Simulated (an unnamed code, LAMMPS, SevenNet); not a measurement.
Corundum (α-Al2O3), elastic constant C33

Reference value: 501 GPa (measured, temperature not stated, not corrected to a static lattice; as tabulated in Oses et al. (2018), arXiv:1811.08464).

```
level (code)                                  value (GPa)  cell (Å³/atom)
--------------------------------------------  -----------  --------------
ionic model grimes1999 (shell model, LAMMPS)          576            8.51
ionic model pedone2006 (rigid ions, LAMMPS)           502            8.34
SevenNet-0                                            426            8.76
SevenNet-l3i5                                         448            8.75
LDA (unnamed code)                                          ___            8.32
PBE (unnamed code)                                          452            8.76
PBEsol (unnamed code)                                       ___            8.48
r²SCAN (unnamed code)                                       506            8.48
HSE06 (unnamed code)                                        504            8.46
```

Question: Complete the blanks.

Answer: 
- LDA (unnamed code), value (GPa): 492
- PBEsol (unnamed code), value (GPa): 477

Differences against the reference: ionic model grimes1999 +15.0 %, ionic model pedone2006 +0.2 %, SevenNet-0 -15.0 %, SevenNet-l3i5 -10.6 %, LDA -1.8 %, PBE -9.8 %, PBEsol -4.8 %, r²SCAN +1.0 %, HSE06 +0.6 %.

The reference's temperature isn't stated, so close values are not ranked against it.

The reference isn't brought to a static lattice, while the calculations are for one, so the differences are not the levels' errors alone. A static lattice is as a rule stiffer than a warm one, by over a tenth in soft solids.  Values are at the level's own equilibrium cell; PBEsol at the measured cell; r²SCAN at the measured cell. Cutoffs differ between the levels. The unnamed code's density-functional and Hartree–Fock values are scalar-relativistic unless marked +SOC, with PAW data made under PBE.

Empirical potentials (ionic model grimes1999, ionic model pedone2006) are fitted to chosen data: where that held the value shown, agreement is built in, and what lay outside the fit can be far off. Machine-learned potentials (SevenNet-0, SevenNet-l3i5) are trained on DFT data: a solid inside that data is no test of them.

Differences are worked out from the printed values.
